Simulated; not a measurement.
# C₂H₇Si radical: a spread of methods and bases

Aim: run C₂H₇Si radical under a spread of inputs, and see what each costs and gives.

Computed with an electronic-structure code, Gaussian basis. Level: the settings change from run to run.

## Step 1: The geometry

An earlier PBE0-D4 in a triple-zeta def2 set relaxation fixed the geometry.

SMILES `CC[SiH2]`, 10 atoms, charge 0, spin multiplicity 2.

Atoms are counted from 1 here; the program's logs count them from 0.

Bond lengths: C1–C2 1.529 Å, C1–H4 1.094 Å, C1–H5 1.093 Å, C1–H6 1.093 Å, C2–Si3 1.882 Å, C2–H7 1.095 Å, C2–H8 1.095 Å, Si3–H9 1.492 Å, Si3–H10 1.492 Å. Angles: C2–C1–H4 111.2°, C2–C1–H5 111.4°, C2–C1–H6 111.4°, H4–C1–H5 107.6°, H4–C1–H6 107.6°, H5–C1–H6 107.4°, C1–C2–Si3 113.1°, C1–C2–H7 110.5°, C1–C2–H8 110.5°, Si3–C2–H7 108.2°, Si3–C2–H8 108.2°, H7–C2–H8 106.2°, C2–Si3–H9 111.4°, C2–Si3–H10 111.4°, H9–Si3–H10 109.0°.

## Step 2: wPBEh/6-31G*

Set apart from the defaults: atoms shaken by 0.03 Å, density fitting with cc-pVTZ-jkfit, high accuracy.

in.yaml reads:

```yaml
crystal:
  periodic: [false, false, false]
  atoms:
    - {symbol: C, position_ang: [-0.757690, 0.548375, -0.691832]}
    - {symbol: C, position_ang: [-0.135144, -0.744158, -0.091024]}
    - {symbol: Si, position_ang: [1.326738, -0.416398, 1.044888]}
    - {symbol: H, position_ang: [-1.609410, 0.254079, -1.264349]}
    - {symbol: H, position_ang: [-0.080392, 1.147457, -1.209596]}
    - {symbol: H, position_ang: [-1.200360, 1.154733, 0.173106]}
    - {symbol: H, position_ang: [0.212197, -1.433195, -0.941719]}
    - {symbol: H, position_ang: [-0.930459, -1.359319, 0.446722]}
    - {symbol: H, position_ang: [0.911947, 0.408044, 2.255835]}
    - {symbol: H, position_ang: [2.396758, 0.347851, 0.320207]}
basis:
  gaussian: {orbitals: "6-31G*", fitting: {mean_field: cc-pVTZ-jkfit}}
magnetization: {spin_polarized: true, initial_magnetization: 1}
hamiltonian: {xc: {name: wPBEh}}
accuracy: high
```

Command:

```sh
dft run in.yaml --threads 2 --pin off --events-out ev --progress --plain --max-ram 32768MiB --backend cpu
```

Output:

```text
Functional definition: wPBEh
  name "wPBEh"
  cite "Heyd, Scuseria & Ernzerhof, J. Chem. Phys. 118, 8207 (2003) doi:10.1063/1.1564060"
  cite "Krukau, Vydrov, Izmaylov & Scuseria, J. Chem. Phys. 125, 224106 (2006) doi:10.1063/1.2404663"
  cite "Heyd & Scuseria, J. Chem. Phys. 120, 7274 (2004) doi:10.1063/1.1668634"
  cite "Ernzerhof & Perdew, J. Chem. Phys. 109, 3313 (1998) doi:10.1063/1.476928"
  cite "Perdew, Burke & Ernzerhof, Phys. Rev. Lett. 77, 3865 (1996) doi:10.1103/PhysRevLett.77.3865"
  parent pbe
  parameter a = 0.25
  parameter omega = 0.11/bohr
  exchange = wpbe_x - a*pbe_x_sr(omega) + a*exact_x_sr(omega)
  correlation = pbe_c
489 factors; integrals over basis functions are off by at most 1.5e-1 eV
489 factors; integrals over basis functions are off by at most 2.1e-10 eV
mean field evaluation 1: about -10053.4556 eV, gradient 3.1e1 eV
mean field evaluation 2: about -10048.9525 eV, gradient 4.1e1 eV
mean field evaluation 4: about -10058.2327 eV, gradient 1.4e0 eV
mean field evaluation 8: about -10058.2463 eV, gradient 2.0e-2 eV
mean field evaluation 16: about -10058.2463 eV, gradient 4.3e-6 eV
mean field -10058.24632587 eV, -369.6337347515 hartree, gradient 7.6e-8 eV, S^2 0.751949; 0 other end points of the search recorded, 0 dependent functions left out
reference -10058.24632905 eV, -369.6337348683 hartree; 17, 16 occupied and 46, 47 virtual orbitals, 489 factors
Total energy: -10058.24632905 eV, -369.6337348683 hartree
```

Wall time 2.8 s (2 threads of AMD EPYC 7R13, shared host).

⟨S²⟩ 0.752.

## Step 3: wB97/pcseg-2

Options: the search for lower states set to light.

in.yaml reads:

```yaml
crystal:
  periodic: [false, false, false]
  atoms:
    - {symbol: C, position_ang: [-0.795571, 0.528437, -0.645627]}
    - {symbol: C, position_ang: [-0.153587, -0.745637, -0.096394]}
    - {symbol: Si, position_ang: [1.313798, -0.405261, 1.031265]}
    - {symbol: H, position_ang: [-1.643597, 0.295430, -1.296349]}
    - {symbol: H, position_ang: [-0.082265, 1.114683, -1.229984]}
    - {symbol: H, position_ang: [-1.163455, 1.168885, 0.159630]}
    - {symbol: H, position_ang: [0.186425, -1.386662, -0.915935]}
    - {symbol: H, position_ang: [-0.887505, -1.332508, 0.464953]}
    - {symbol: H, position_ang: [0.908777, 0.394105, 2.224362]}
    - {symbol: H, position_ang: [2.399981, 0.317229, 0.306881]}
basis:
  gaussian: {orbitals: pcseg-2}
magnetization: {spin_polarized: true, initial_magnetization: 1}
hamiltonian: {xc: {name: wB97}}
scf: {lower_state_search: light}
output: {forces: true}
```

Same command.

Output (excerpt; [...] marks lines left out):

```text
Functional definition: wB97
  name "wB97"
  cite "Chai & Head-Gordon, J. Chem. Phys. 128, 084106 (2008) doi:10.1063/1.2834918"
  cite "Becke, J. Chem. Phys. 107, 8554 (1997) doi:10.1063/1.475007"
[...]
  # The coefficients of nought are those of the uniform gas.
[...]
      + integral(e_c_pw_opposite_spin*poly(b97_u_opposite, 1, cos1, cos2, cos3, cos4))
942 factors; their error is unknown
343 factors; integrals over basis functions are off by at most 2.9e-5 eV
[...]
mean field -10064.88075161 eV, -369.8775454005 hartree, gradient 7.2e-5 eV, S^2 0.751824; 0 other end points of the search recorded, 0 dependent functions left out
[...]
reference -10064.88074083 eV, -369.8775450044 hartree; 17, 16 occupied and 175, 176 virtual orbitals, 942 factors
Total energy: -10064.88074083 eV, -369.8775450044 hartree
Atom 0 at    -0.795571     0.528437    -0.645627 Å, force    -0.066328     0.122238    -0.056434 eV/Å
Atom 1 at    -0.153587    -0.745637    -0.096394 Å, force     0.078936    -0.209160     0.069633 eV/Å
Atom 2 at     1.313798    -0.405261     1.031265 Å, force    -0.000569     0.109214    -0.005045 eV/Å
Atom 3 at    -1.643597     0.295430    -1.296349 Å, force     0.038369     0.012323     0.029408 eV/Å
Atom 4 at    -0.082265     1.114683    -1.229984 Å, force    -0.007893    -0.010135     0.011076 eV/Å
Atom 5 at    -1.163455     1.168885     0.159630 Å, force     0.008442    -0.010812    -0.009814 eV/Å
Atom 6 at     0.186425    -1.386662    -0.915935 Å, force    -0.031502     0.032176     0.024783 eV/Å
Atom 7 at    -0.887505    -1.332508     0.464953 Å, force     0.017413     0.029758    -0.038143 eV/Å
Atom 8 at     0.908777     0.394105     2.224362 Å, force     0.010635    -0.039333    -0.050208 eV/Å
Atom 9 at     2.399981     0.317229     0.306881 Å, force    -0.047504    -0.036268     0.024743 eV/Å
Dipole moment:    -0.161046    -0.046052    -0.123376 e Å
```

It took 9 s on 2 threads of AMD EPYC 7R13, shared host; peak memory 0.43 GiB.

Largest force 0.234 eV/Å, dipole 1.00 D, ⟨S²⟩ 0.752.

## Step 4: B3LYP/x2c-TZVPPall

Changes to in.yaml since step 3:

```diff
@@ -14,6 +14,5 @@
 basis:
-  gaussian: {orbitals: pcseg-2}
+  gaussian: {orbitals: x2c-TZVPPall}
 magnetization: {spin_polarized: true, initial_magnetization: 1}
-hamiltonian: {xc: {name: wB97}}
-scf: {lower_state_search: light}
+hamiltonian: {xc: {name: B3LYP}}
 output: {forces: true}
```

The command is unchanged.

Output (excerpt; [...] marks lines left out):

```text
Functional definition: B3LYP
  name "B3LYP"
  cite "Stephens, Devlin, Chabalowski & Frisch, J. Phys. Chem. 98, 11623 (1994) doi:10.1021/j100096a001"
  cite "Becke, Phys. Rev. A 38, 3098 (1988) doi:10.1103/PhysRevA.38.3098"
  cite "Lee, Yang & Parr, Phys. Rev. B 37, 785 (1988) doi:10.1103/PhysRevB.37.785"
  cite "Vosko, Wilk & Nusair, Can. J. Phys. 58, 1200 (1980) doi:10.1139/p80-159"
[...]
1075 factors; their error is unknown
[...]
mean field -10083.75651943 eV, -370.5712170734 hartree, gradient 1.1e-5 eV, S^2 0.751802; 0 other end points of the search recorded, 0 dependent functions left out
[...]
reference -10083.75678958 eV, -370.5712270012 hartree; 17, 16 occupied and 185, 186 virtual orbitals, 1075 factors
Total energy: -10083.75678958 eV, -370.5712270012 hartree
Relativity: scalar
Atom 0 at    -0.795571     0.528437    -0.645627 Å, force    -0.127803     0.206474    -0.107536 eV/Å
Atom 1 at    -0.153587    -0.745637    -0.096394 Å, force    -0.002191    -0.231241     0.007368 eV/Å
Atom 2 at     1.313798    -0.405261     1.031265 Å, force     0.176482     0.036919     0.135537 eV/Å
Atom 3 at    -1.643597     0.295430    -1.296349 Å, force     0.030808     0.022798     0.023120 eV/Å
Atom 4 at    -0.082265     1.114683    -1.229984 Å, force    -0.048721    -0.021852     0.020202 eV/Å
Atom 5 at    -1.163455     1.168885     0.159630 Å, force     0.006782    -0.024494    -0.050998 eV/Å
Atom 6 at     0.186425    -1.386662    -0.915935 Å, force    -0.032012     0.030885     0.039319 eV/Å
Atom 7 at    -0.887505    -1.332508     0.464953 Å, force     0.031331     0.027753    -0.042117 eV/Å
Atom 8 at     0.908777     0.394105     2.224362 Å, force     0.020520    -0.025608    -0.061203 eV/Å
Atom 9 at     2.399981     0.317229     0.306881 Å, force    -0.055196    -0.021633     0.036308 eV/Å
Dipole moment:    -0.162788    -0.043152    -0.124850 e Å
```

It took 4.8 s on 2 threads of AMD EPYC 7R13, shared host; peak memory 0.51 GiB.

Largest force 0.266 eV/Å, dipole 1.01 D, ⟨S²⟩ 0.752.

## Step 5: B2PLYP/def2-TZVPD

Set apart from the defaults: charge +1, multiplicity 1, density fitting with def2-universal-jkfit.

Changes to in.yaml since step 4:

```diff
@@ -14,5 +14,5 @@
 basis:
-  gaussian: {orbitals: x2c-TZVPPall}
-magnetization: {spin_polarized: true, initial_magnetization: 1}
-hamiltonian: {xc: {name: B3LYP}}
+  gaussian: {orbitals: def2-TZVPD, fitting: {mean_field: def2-universal-jkfit}}
+total_charge: 1
+hamiltonian: {xc: {name: B2PLYP}}
 output: {forces: true}
```

Launched as before.

Output (excerpt; [...] marks lines left out):

```text
Functional definition: B2PLYP
  name "B2PLYP"
  cite "Grimme, J. Chem. Phys. 124, 034108 (2006) doi:10.1063/1.2148954"
  cite "Becke, Phys. Rev. A 38, 3098 (1988) doi:10.1103/PhysRevA.38.3098"
  cite "Lee, Yang & Parr, Phys. Rev. B 37, 785 (1988) doi:10.1103/PhysRevB.37.785"
[...]
404 factors; integrals over basis functions are off by at most 6.3e-1 eV
[...]
mean field -10047.87541819 eV, -369.2526109240 hartree, gradient 7.1e-6 eV, S^2 0.000000; 0 other end points of the search recorded, 0 dependent functions left out
7 core orbitals not correlated: weight in the atoms' cores, before any rotation towards them, 1.000 or more for the frozen orbitals, at most 0.000 for the correlated occupied ones
reference -10047.87557334 eV, -369.2526166257 hartree; 9, 9 occupied and 164, 164 virtual orbitals, 404 factors
second order -14.63269193 eV of doubles, -0.00000000 eV of singles
[...]
Atom 0 at    -0.795571     0.528437    -0.645627 Å, force     0.651960     1.293689     0.456775 eV/Å
Atom 1 at    -0.153587    -0.745637    -0.096394 Å, force     0.117183    -2.276694     0.181125 eV/Å
Atom 2 at     1.313798    -0.405261     1.031265 Å, force    -1.624798     3.123194    -1.388831 eV/Å
Atom 3 at    -1.643597     0.295430    -1.296349 Å, force     0.163333    -0.383640     0.141927 eV/Å
Atom 4 at    -0.082265     1.114683    -1.229984 Å, force    -0.116760    -0.017874    -0.043352 eV/Å
Atom 5 at    -1.163455     1.168885     0.159630 Å, force    -0.071281    -0.020130    -0.101512 eV/Å
Atom 6 at     0.186425    -1.386662    -0.915935 Å, force    -0.058731     0.024314     0.025810 eV/Å
Atom 7 at    -0.887505    -1.332508     0.464953 Å, force     0.010997     0.020880    -0.064609 eV/Å
Atom 8 at     0.908777     0.394105     2.224362 Å, force     0.465245    -0.881952     0.394700 eV/Å
Atom 9 at     2.399981     0.317229     0.306881 Å, force     0.462852    -0.881787     0.397968 eV/Å
Dipole moment:     0.475350    -0.296390     0.381429 e Å
```

It took 6.5 s on 2 threads of AMD EPYC 7R13, shared host.

Largest force 3.785 eV/Å.

[end of part 1 of 2]
